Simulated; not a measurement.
**PNH2 (triplet): SPW92, PBE, r2SCAN, PBE0, B3LYP, r2SCANh over vertical spin and charge gaps and displaced geometries, cc-pVDZ**

How well do these functionals follow the top wave-function level for PNH2 (triplet) over vertical spin and charge gaps and displaced geometries?

Program: an electronic-structure code, Gaussian basis. Level of theory: cc-pVDZ, all electrons in the functionals. These are calculated values, not measurements.

The runs, in order: SPW92, PBE, r2SCAN, PBE0, B3LYP, r2SCANh, at charge 0, triplet; charge 0, singlet; charge 0, quintet; charge 1, doublet; charge 1, quartet; displaced geometry v1; displaced geometry v2 (not every functional at every point).

25 further runs of the same task are left out: 1 for a mislabelled method, 8 that didn't finish, 16 set aside as unsound or not needed.

## (1) The system

The geometry is a PBE0/def2-TZVP stationary point (not a proven minimum).

4 atoms, charge 0, spin multiplicity 3.

Atoms are counted from 1 here; the program's logs count them from 0.

Bond lengths: N1–P2 1.682 Å, N1–H3 1.006 Å, N1–H4 1.006 Å. Angles: P2–N1–H3 122.7°, P2–N1–H4 122.7°, H3–N1–H4 114.7°.

No dispersion term is added. B3LYP takes the VWN-RPA correlation.

The geometry shown and the zero of energy belong to the point charge 0, triplet. The yardstick, UCCSDT(Q), and other wave-function levels (R restricted, U unrestricted, valence and pair active spaces) come from earlier runs.

## (2) SPW92, charge 0, triplet

Input file in.yaml:

```yaml
crystal:
  periodic: [false, false, false]
  atoms:
    - {symbol: N, position_ang: [0.000000, 0.000000, 1.085170]}
    - {symbol: P, position_ang: [0.000000, 0.000000, -0.596692]}
    - {symbol: H, position_ang: [0.000000, 0.847233, 1.628141]}
    - {symbol: H, position_ang: [0.000000, -0.847233, 1.628141]}
basis:
  gaussian: {orbitals: cc-pVDZ}
magnetization: {spin_polarized: true, initial_magnetization: 2}
hamiltonian: {xc: {name: SPW92}}
```

Launch:

```sh
dft run in.yaml --threads 1 --pin off --events-out ev --progress --plain --max-ram 2393MiB
```

Standard output, shortened:

```text
Functional definition: SPW92
  name "SPW92"
  cite "Dirac, Proc. Camb. Phil. Soc. 26, 376 (1930) doi:10.1017/S0305004100016108"
  cite "Slater, Phys. Rev. 81, 385 (1951) doi:10.1103/PhysRev.81.385"
  cite "Perdew & Wang, Phys. Rev. B 45, 13244 (1992) doi:10.1103/PhysRevB.45.13244"
[...]
414 factors; integrals over basis functions are off by at most 1.4e-3 eV
[...]
mean field -10762.48364424 eV, -395.5139788523 hartree, gradient 4.1e-5 eV, S^2 2.001646; 0 other end points of the search recorded, 0 dependent functions left out
reference -10762.48366844 eV, -395.5139797418 hartree; 13, 11 occupied and 29, 31 virtual orbitals, 414 factors
Total energy: -10762.48366844 eV, -395.5139797418 hartree
```

Run time: 0.27 s. Hardware: 1 thread of Intel Xeon 6975P-C, shared host.

From the report: ⟨S²⟩ of the determinant 2.002 (pure triplet: 2.00).

## (3) SPW92, charge 0, singlet

in.yaml, as its differences from that of step 2:

```diff
@@ -9,3 +9,3 @@
   gaussian: {orbitals: cc-pVDZ}
-magnetization: {spin_polarized: true, initial_magnetization: 2}
+magnetization: {spin_polarized: true, initial_magnetization: 0}
 hamiltonian: {xc: {name: SPW92}}
```

The command is unchanged.

Standard output, shortened:

```text
Functional definition: SPW92
  name "SPW92"
  cite "Dirac, Proc. Camb. Phil. Soc. 26, 376 (1930) doi:10.1017/S0305004100016108"
  cite "Slater, Phys. Rev. 81, 385 (1951) doi:10.1103/PhysRev.81.385"
  cite "Perdew & Wang, Phys. Rev. B 45, 13244 (1992) doi:10.1103/PhysRevB.45.13244"
[...]
414 factors; integrals over basis functions are off by at most 1.4e-3 eV
[...]
mean field -10762.61816870 eV, -395.5189225352 hartree, gradient 2.6e-5 eV, S^2 0.453767; 8 other end points of the search recorded, 0 dependent functions left out
reference -10762.61819181 eV, -395.5189233845 hartree; 12, 12 occupied and 30, 30 virtual orbitals, 414 factors
Total energy: -10762.61819181 eV, -395.5189233845 hartree
```

Wall time 0.66 s (1 thread of Intel Xeon 6975P-C, shared host).

From the report: ⟨S²⟩ of the determinant 0.454 (pure singlet: 0.00).

From charge 0, triplet: -13.0 kJ/mol.

## (4) PBE, charge 0, triplet

in.yaml, as its differences from that of step 3:

```diff
@@ -9,3 +9,4 @@
   gaussian: {orbitals: cc-pVDZ}
-magnetization: {spin_polarized: true, initial_magnetization: 0}
-hamiltonian: {xc: {name: SPW92}}
+magnetization: {spin_polarized: true, initial_magnetization: 2}
+hamiltonian: {xc: {name: PBE}}
+output: {orbitals: {seedname: orbitals}}
```

Same command.

Standard output, shortened:

```text
Functional definition: PBE
  name "PBE"
  cite "Perdew, Burke & Ernzerhof, Phys. Rev. Lett. 77, 3865 (1996) doi:10.1103/PhysRevLett.77.3865"
  parent pbe
[...]
414 factors; integrals over basis functions are off by at most 1.4e-3 eV
[...]
mean field -10803.50039545 eV, -397.0213166572 hartree, gradient 5.3e-5 eV, S^2 2.003744; 0 other end points of the search recorded, 0 dependent functions left out
reference -10803.50042289 eV, -397.0213176657 hartree; 13, 11 occupied and 29, 31 virtual orbitals, 414 factors
Total energy: -10803.50042289 eV, -397.0213176657 hartree
```

Wall time 0.45 s (1 thread of Intel Xeon 6975P-C, shared host).

From the report: ⟨S²⟩ of the determinant 2.004 (pure triplet: 2.00).

## (5) PBE, charge 0, singlet

in.yaml, as its differences from that of step 4:

```diff
@@ -9,3 +9,3 @@
   gaussian: {orbitals: cc-pVDZ}
-magnetization: {spin_polarized: true, initial_magnetization: 2}
+magnetization: {spin_polarized: true, initial_magnetization: 0}
 hamiltonian: {xc: {name: PBE}}
```

The command is unchanged.

Standard output, shortened:

```text
Functional definition: PBE
  name "PBE"
  cite "Perdew, Burke & Ernzerhof, Phys. Rev. Lett. 77, 3865 (1996) doi:10.1103/PhysRevLett.77.3865"
  parent pbe
[...]
414 factors; integrals over basis functions are off by at most 1.4e-3 eV
[...]
mean field -10803.58401687 eV, -397.0243896876 hartree, gradient 2.5e-5 eV, S^2 0.598476; 7 other end points of the search recorded, 0 dependent functions left out
reference -10803.58404225 eV, -397.0243906203 hartree; 12, 12 occupied and 30, 30 virtual orbitals, 414 factors
Total energy: -10803.58404225 eV, -397.0243906203 hartree
```

It took 1.4 s on 1 thread of Intel Xeon 6975P-C, shared host.

From the report: ⟨S²⟩ of the determinant 0.598 (pure singlet: 0.00). The determinant is far from a pure spin state, so its energy mixes those of several spin states (harmless only where they are near-degenerate, as at dissociation).

From charge 0, triplet: -8.1 kJ/mol.

## (6) PBE, charge 0, quintet

in.yaml, as its differences from that of step 5:

```diff
@@ -9,3 +9,3 @@
   gaussian: {orbitals: cc-pVDZ}
-magnetization: {spin_polarized: true, initial_magnetization: 0}
+magnetization: {spin_polarized: true, initial_magnetization: 4}
 hamiltonian: {xc: {name: PBE}}
```

Same command.

Standard output, shortened:

```text
Functional definition: PBE
  name "PBE"
  cite "Perdew, Burke & Ernzerhof, Phys. Rev. Lett. 77, 3865 (1996) doi:10.1103/PhysRevLett.77.3865"
  parent pbe
[...]
414 factors; integrals over basis functions are off by at most 1.4e-3 eV
[...]
mean field -10796.71554794 eV, -396.7719781102 hartree, gradient 8.0e-6 eV, S^2 6.002932; 4 other end points of the search recorded, 0 dependent functions left out
reference -10796.71558160 eV, -396.7719793473 hartree; 14, 10 occupied and 28, 32 virtual orbitals, 414 factors
Total energy: -10796.71558160 eV, -396.7719793473 hartree
```

It took 1.1 s on 1 thread of Intel Xeon 6975P-C, shared host.

From the report: ⟨S²⟩ of the determinant 6.003 (pure quintet: 6.00).

From charge 0, triplet: +654.6 kJ/mol.

## (7) PBE, charge 1, doublet

in.yaml, as its differences from that of step 6:

```diff
@@ -9,3 +9,4 @@
   gaussian: {orbitals: cc-pVDZ}
-magnetization: {spin_polarized: true, initial_magnetization: 4}
+total_charge: 1
+magnetization: {spin_polarized: true, initial_magnetization: 1}
 hamiltonian: {xc: {name: PBE}}
```

The command is unchanged.

Standard output, shortened:

```text
Functional definition: PBE
  name "PBE"
  cite "Perdew, Burke & Ernzerhof, Phys. Rev. Lett. 77, 3865 (1996) doi:10.1103/PhysRevLett.77.3865"
  parent pbe
[...]
414 factors; integrals over basis functions are off by at most 1.4e-3 eV
[...]
mean field -10796.15663777 eV, -396.7514385401 hartree, gradient 3.3e-5 eV, S^2 0.759670; 3 other end points of the search recorded, 0 dependent functions left out
reference -10796.15666144 eV, -396.7514394102 hartree; 12, 11 occupied and 30, 31 virtual orbitals, 414 factors
Total energy: -10796.15666144 eV, -396.7514394102 hartree
```

It took 0.75 s on 1 thread of Intel Xeon 6975P-C, shared host.

From the report: ⟨S²⟩ of the determinant 0.760 (pure doublet: 0.75).

From charge 0, triplet: +708.6 kJ/mol.

## (8) PBE, charge 1, quartet

in.yaml, as its differences from that of step 7:

```diff
@@ -10,3 +10,3 @@
 total_charge: 1
-magnetization: {spin_polarized: true, initial_magnetization: 1}
+magnetization: {spin_polarized: true, initial_magnetization: 3}
 hamiltonian: {xc: {name: PBE}}
```

The command is unchanged.

Standard output, shortened:

```text
Functional definition: PBE
  name "PBE"
  cite "Perdew, Burke & Ernzerhof, Phys. Rev. Lett. 77, 3865 (1996) doi:10.1103/PhysRevLett.77.3865"
  parent pbe
[...]
414 factors; integrals over basis functions are off by at most 1.4e-3 eV
[...]
mean field -10792.48698285 eV, -396.6165812094 hartree, gradient 7.6e-6 eV, S^2 3.759528; 4 other end points of the search recorded, 0 dependent functions left out
reference -10792.48700910 eV, -396.6165821741 hartree; 13, 10 occupied and 29, 32 virtual orbitals, 414 factors
Total energy: -10792.48700910 eV, -396.6165821741 hartree
```

It took 1.1 s on 1 thread of Intel Xeon 6975P-C, shared host.

From the report: ⟨S²⟩ of the determinant 3.760 (pure quartet: 3.75).

From charge 0, triplet: +1062.6 kJ/mol.

## (9) PBE, displaced geometry v1

Input file in.yaml:

```yaml
crystal:
  periodic: [false, false, false]
  atoms:
    - {symbol: N, position_ang: [0.000732, 0.010135, 1.094188]}
    - {symbol: P, position_ang: [-0.000101, -0.006008, -0.598827]}
    - {symbol: H, position_ang: [0.047863, 0.900535, 1.583393]}
    - {symbol: H, position_ang: [-0.054914, -0.856745, 1.613195]}
basis:
  gaussian: {orbitals: cc-pVDZ}
magnetization: {spin_polarized: true, initial_magnetization: 2}
hamiltonian: {xc: {name: PBE}}
output: {orbitals: {seedname: orbitals}}
```

The command is unchanged.

Standard output, shortened:

```text
Functional definition: PBE
  name "PBE"
  cite "Perdew, Burke & Ernzerhof, Phys. Rev. Lett. 77, 3865 (1996) doi:10.1103/PhysRevLett.77.3865"
  parent pbe
[...]
414 factors; integrals over basis functions are off by at most 1.4e-3 eV
[...]
mean field -10803.49712711 eV, -397.0211965477 hartree, gradient 3.2e-5 eV, S^2 2.003747; 0 other end points of the search recorded, 0 dependent functions left out
reference -10803.49715446 eV, -397.0211975529 hartree; 13, 11 occupied and 29, 31 virtual orbitals, 414 factors
Total energy: -10803.49715446 eV, -397.0211975529 hartree
```

Run time: 0.45 s. Hardware: 1 thread of Intel Xeon 6975P-C, shared host.

From the report: ⟨S²⟩ of the determinant 2.004 (pure triplet: 2.00).

From charge 0, triplet: +0.3 kJ/mol.

## (10) PBE, displaced geometry v2

Input file in.yaml:

```yaml
crystal:
  periodic: [false, false, false]
  atoms:
    - {symbol: N, position_ang: [0.110666, -0.003302, 1.076992]}
    - {symbol: P, position_ang: [-0.054208, 0.005072, -0.593276]}
    - {symbol: H, position_ang: [0.022413, 0.819881, 1.623377]}
    - {symbol: H, position_ang: [0.105521, -0.929854, 1.641591]}
basis:
  gaussian: {orbitals: cc-pVDZ}
magnetization: {spin_polarized: true, initial_magnetization: 2}
hamiltonian: {xc: {name: PBE}}
output: {orbitals: {seedname: orbitals}}
```

Launched as before.

Standard output, shortened:

```text
Functional definition: PBE
  name "PBE"
  cite "Perdew, Burke & Ernzerhof, Phys. Rev. Lett. 77, 3865 (1996) doi:10.1103/PhysRevLett.77.3865"
  parent pbe
[...]
415 factors; integrals over basis functions are off by at most 1.4e-3 eV
[...]
mean field -10803.41656631 eV, -397.0182359932 hartree, gradient 1.3e-5 eV, S^2 2.003723; 0 other end points of the search recorded, 0 dependent functions left out
reference -10803.41659414 eV, -397.0182370160 hartree; 13, 11 occupied and 29, 31 virtual orbitals, 415 factors
Total energy: -10803.41659414 eV, -397.0182370160 hartree
```

Run time: 0.45 s. Hardware: 1 thread of Intel Xeon 6975P-C, shared host.

From the report: ⟨S²⟩ of the determinant 2.004 (pure triplet: 2.00).

From charge 0, triplet: +8.1 kJ/mol.

## (11) r2SCAN, charge 0, triplet

Input file in.yaml:

```yaml
crystal:
  periodic: [false, false, false]
  atoms:
    - {symbol: N, position_ang: [0.000000, 0.000000, 1.085170]}
    - {symbol: P, position_ang: [0.000000, 0.000000, -0.596692]}
    - {symbol: H, position_ang: [0.000000, 0.847233, 1.628141]}
    - {symbol: H, position_ang: [0.000000, -0.847233, 1.628141]}
basis:
  gaussian: {orbitals: cc-pVDZ}
magnetization: {spin_polarized: true, initial_magnetization: 2}
hamiltonian: {xc: {name: r2SCAN}}
output: {forces: true}
```

The command is unchanged.

Standard output:

```text
Functional definition: r2SCAN
  name "r2SCAN"
  cite "Furness, Kaplan, Ning, Perdew & Sun, J. Phys. Chem. Lett. 11, 8208 (2020) doi:10.1021/acs.jpclett.0c02405"
  cite "Furness, Kaplan, Ning, Perdew & Sun, J. Phys. Chem. Lett. 11, 9248 (2020) doi:10.1021/acs.jpclett.0c03077"
  parent r2scan
  parameter k0 = 0.174
  parameter k1 = 0.065
  parameter a1 = 4.9479
  exchange = r2scan_x(k0 = k0, k1 = k1, a1 = a1)
  correlation = r2scan_c
414 factors; integrals over basis functions are off by at most 1.4e-3 eV
mean field evaluation 1: about -10803.0777 eV, gradient 3.6e1 eV
mean field evaluation 2: about -10787.5839 eV, gradient 6.3e1 eV
mean field evaluation 4: about -10808.1436 eV, gradient 1.6e0 eV
mean field evaluation 8: about -10808.1630 eV, gradient 9.5e-2 eV
mean field -10808.16306753 eV, -397.1926666957 hartree, gradient 7.9e-5 eV, S^2 2.009161; 0 other end points of the search recorded, 0 dependent functions left out
the calculation of the forces begins
reference -10808.16307521 eV, -397.1926669780 hartree; 13, 11 occupied and 29, 31 virtual orbitals, 414 factors
Total energy: -10808.16307521 eV, -397.1926669780 hartree
Atom 0 at     0.000000     0.000000     1.085170 Å, force    -0.000000     0.000000     0.353144 eV/Å
Atom 1 at     0.000000     0.000000    -0.596692 Å, force     0.000000     0.000000    -0.887450 eV/Å
Atom 2 at     0.000000     0.847233     1.628141 Å, force     0.000000     0.333282     0.267153 eV/Å
Atom 3 at     0.000000    -0.847233     1.628141 Å, force     0.000000    -0.333282     0.267153 eV/Å
Dipole moment:    -0.000000     0.000000     0.473504 e Å
```

Run time: 1 s. Hardware: 1 thread of Intel Xeon 6975P-C, shared host.

From the report: ⟨S²⟩ of the determinant 2.009 (pure triplet: 2.00).

## (12) r2SCAN, charge 0, singlet

in.yaml, as its differences from that of step 11:

```diff
@@ -9,3 +9,3 @@
   gaussian: {orbitals: cc-pVDZ}
-magnetization: {spin_polarized: true, initial_magnetization: 2}
+magnetization: {spin_polarized: true, initial_magnetization: 0}
 hamiltonian: {xc: {name: r2SCAN}}
```

Same command.

Standard output:

```text
Functional definition: r2SCAN
  name "r2SCAN"
  cite "Furness, Kaplan, Ning, Perdew & Sun, J. Phys. Chem. Lett. 11, 8208 (2020) doi:10.1021/acs.jpclett.0c02405"
  cite "Furness, Kaplan, Ning, Perdew & Sun, J. Phys. Chem. Lett. 11, 9248 (2020) doi:10.1021/acs.jpclett.0c03077"
  parent r2scan
  parameter k0 = 0.174
  parameter k1 = 0.065
  parameter a1 = 4.9479
  exchange = r2scan_x(k0 = k0, k1 = k1, a1 = a1)
  correlation = r2scan_c
414 factors; integrals over basis functions are off by at most 1.4e-3 eV
mean field evaluation 1: about -10803.0148 eV, gradient 3.4e1 eV
mean field evaluation 2: about -10773.1340 eV, gradient 7.5e1 eV
mean field evaluation 4: about -10807.8408 eV, gradient 2.4e0 eV
mean field evaluation 8: about -10807.8781 eV, gradient 6.0e-3 eV
mean field evaluation 16: about -10808.1052 eV, gradient 1.3e0 eV
mean field evaluation 32: about -10804.7334 eV, gradient 1.0e1 eV
mean field -10808.12757171 eV, -397.1913622485 hartree, gradient 3.3e-5 eV, S^2 0.713999; 6 other end points of the search recorded, 0 dependent functions left out
the calculation of the forces begins
reference -10808.12757915 eV, -397.1913625219 hartree; 12, 12 occupied and 30, 30 virtual orbitals, 414 factors
Total energy: -10808.12757915 eV, -397.1913625219 hartree
Atom 0 at     0.000000     0.000000     1.085170 Å, force    -0.000000     0.000000    -0.743336 eV/Å
Atom 1 at     0.000000     0.000000    -0.596692 Å, force     0.000000     0.000000     0.015253 eV/Å
Atom 2 at     0.000000     0.847233     1.628141 Å, force    -0.000000     0.417190     0.364042 eV/Å
Atom 3 at     0.000000    -0.847233     1.628141 Å, force     0.000000    -0.417190     0.364042 eV/Å
Dipole moment:    -0.000000     0.000000     0.516499 e Å
```

Wall time 3 s (1 thread of Intel Xeon 6975P-C, shared host).

From the report: ⟨S²⟩ of the determinant 0.714 (pure singlet: 0.00). The determinant is far from a pure spin state, so its energy mixes those of several spin states (harmless only where they are near-degenerate, as at dissociation).

From charge 0, triplet: +3.4 kJ/mol.

## (13) r2SCAN, charge 0, quintet

in.yaml, as its differences from that of step 12:

```diff
@@ -9,3 +9,3 @@
   gaussian: {orbitals: cc-pVDZ}
-magnetization: {spin_polarized: true, initial_magnetization: 0}
+magnetization: {spin_polarized: true, initial_magnetization: 4}
 hamiltonian: {xc: {name: r2SCAN}}
```

The command is unchanged.

Standard output:

```text
Functional definition: r2SCAN
  name "r2SCAN"
  cite "Furness, Kaplan, Ning, Perdew & Sun, J. Phys. Chem. Lett. 11, 8208 (2020) doi:10.1021/acs.jpclett.0c02405"
  cite "Furness, Kaplan, Ning, Perdew & Sun, J. Phys. Chem. Lett. 11, 9248 (2020) doi:10.1021/acs.jpclett.0c03077"
  parent r2scan
  parameter k0 = 0.174
  parameter k1 = 0.065
  parameter a1 = 4.9479
  exchange = r2scan_x(k0 = k0, k1 = k1, a1 = a1)
  correlation = r2scan_c
414 factors; integrals over basis functions are off by at most 1.4e-3 eV
mean field evaluation 1: about -10799.8497 eV, gradient 1.9e1 eV
mean field evaluation 2: about -10799.4190 eV, gradient 2.2e1 eV
mean field evaluation 4: about -10801.4581 eV, gradient 8.0e-1 eV
mean field evaluation 8: about -10801.4624 eV, gradient 1.8e-2 eV
mean field evaluation 16: about -10801.4624 eV, gradient 2.1e-5 eV
mean field evaluation 32: about -10800.4125 eV, gradient 8.8e0 eV
mean field -10801.46244876 eV, -396.9464234978 hartree, gradient 2.1e-5 eV, S^2 6.006337; 4 other end points of the search recorded, 0 dependent functions left out
the calculation of the forces begins
reference -10801.46245731 eV, -396.9464238118 hartree; 14, 10 occupied and 28, 32 virtual orbitals, 414 factors
Total energy: -10801.46245731 eV, -396.9464238118 hartree
Atom 0 at     0.000000     0.000000     1.085170 Å, force    -0.000000     0.000000     4.387961 eV/Å
Atom 1 at     0.000000     0.000000    -0.596692 Å, force    -0.000000    -0.000000    -8.640105 eV/Å
Atom 2 at     0.000000     0.847233     1.628141 Å, force     0.000000     2.922033     2.126072 eV/Å
Atom 3 at     0.000000    -0.847233     1.628141 Å, force     0.000000    -2.922033     2.126072 eV/Å
Dipole moment:    -0.000000     0.000000     0.348378 e Å
```

Wall time 2 s (1 thread of Intel Xeon 6975P-C, shared host).

From the report: ⟨S²⟩ of the determinant 6.006 (pure quintet: 6.00).

From charge 0, triplet: +646.5 kJ/mol.

## (14) r2SCAN, charge 1, doublet

in.yaml, as its differences from that of step 13:

```diff
@@ -9,3 +9,4 @@
   gaussian: {orbitals: cc-pVDZ}
-magnetization: {spin_polarized: true, initial_magnetization: 4}
+total_charge: 1
+magnetization: {spin_polarized: true, initial_magnetization: 1}
 hamiltonian: {xc: {name: r2SCAN}}
```

Launched as before.

Standard output:

```text
Functional definition: r2SCAN
  name "r2SCAN"
  cite "Furness, Kaplan, Ning, Perdew & Sun, J. Phys. Chem. Lett. 11, 8208 (2020) doi:10.1021/acs.jpclett.0c02405"
  cite "Furness, Kaplan, Ning, Perdew & Sun, J. Phys. Chem. Lett. 11, 9248 (2020) doi:10.1021/acs.jpclett.0c03077"
  parent r2scan
  parameter k0 = 0.174
  parameter k1 = 0.065
  parameter a1 = 4.9479
  exchange = r2scan_x(k0 = k0, k1 = k1, a1 = a1)
  correlation = r2scan_c
414 factors; integrals over basis functions are off by at most 1.4e-3 eV
mean field evaluation 1: about -10783.4423 eV, gradient 6.3e1 eV
mean field evaluation 2: about -10698.8872 eV, gradient 1.1e2 eV
mean field evaluation 4: about -10799.8732 eV, gradient 1.0e1 eV
mean field evaluation 8: about -10800.5912 eV, gradient 9.3e-2 eV
mean field evaluation 16: about -10800.5917 eV, gradient 6.2e-5 eV
mean field -10800.59166333 eV, -396.9144227236 hartree, gradient 6.1e-5 eV, S^2 0.764555; 0 other end points of the search recorded, 0 dependent functions left out
the calculation of the forces begins
reference -10800.59167072 eV, -396.9144229949 hartree; 12, 11 occupied and 30, 31 virtual orbitals, 414 factors
Total energy: -10800.59167072 eV, -396.9144229949 hartree
Atom 0 at     0.000000     0.000000     1.085170 Å, force     0.000000     0.000000    -3.316851 eV/Å
Atom 1 at     0.000000     0.000000    -0.596692 Å, force     0.000000     0.000000     2.172735 eV/Å
Atom 2 at     0.000000     0.847233     1.628141 Å, force    -0.000000     0.915962     0.572058 eV/Å
Atom 3 at     0.000000    -0.847233     1.628141 Å, force    -0.000000    -0.915962     0.572058 eV/Å
Dipole moment:    -0.000000     0.000000     0.283088 e Å
```

It took 1.1 s on 1 thread of Intel Xeon 6975P-C, shared host.

From the report: ⟨S²⟩ of the determinant 0.765 (pure doublet: 0.75).

From charge 0, triplet: +730.5 kJ/mol.

## (15) r2SCAN, charge 1, quartet

in.yaml, as its differences from that of step 14:

```diff
@@ -10,4 +10,3 @@
 total_charge: 1
-magnetization: {spin_polarized: true, initial_magnetization: 1}
+magnetization: {spin_polarized: true, initial_magnetization: 3}
 hamiltonian: {xc: {name: r2SCAN}}
-output: {forces: true}
```

Launched as before.

Standard output, shortened:

```text
Functional definition: r2SCAN
  name "r2SCAN"
  cite "Furness, Kaplan, Ning, Perdew & Sun, J. Phys. Chem. Lett. 11, 8208 (2020) doi:10.1021/acs.jpclett.0c02405"
  cite "Furness, Kaplan, Ning, Perdew & Sun, J. Phys. Chem. Lett. 11, 9248 (2020) doi:10.1021/acs.jpclett.0c03077"
  parent r2scan
[...]
414 factors; integrals over basis functions are off by at most 1.4e-3 eV
[...]
mean field -10797.28582420 eV, -396.7929353761 hartree, gradient 2.2e-5 eV, S^2 3.771950; 4 other end points of the search recorded, 0 dependent functions left out
reference -10797.28583188 eV, -396.7929356582 hartree; 13, 10 occupied and 29, 32 virtual orbitals, 414 factors
Total energy: -10797.28583188 eV, -396.7929356582 hartree
```

It took 2.1 s on 1 thread of Intel Xeon 6975P-C, shared host.

From the report: ⟨S²⟩ of the determinant 3.772 (pure quartet: 3.75).

From charge 0, triplet: +1049.5 kJ/mol.

[end of part 1 of 3]
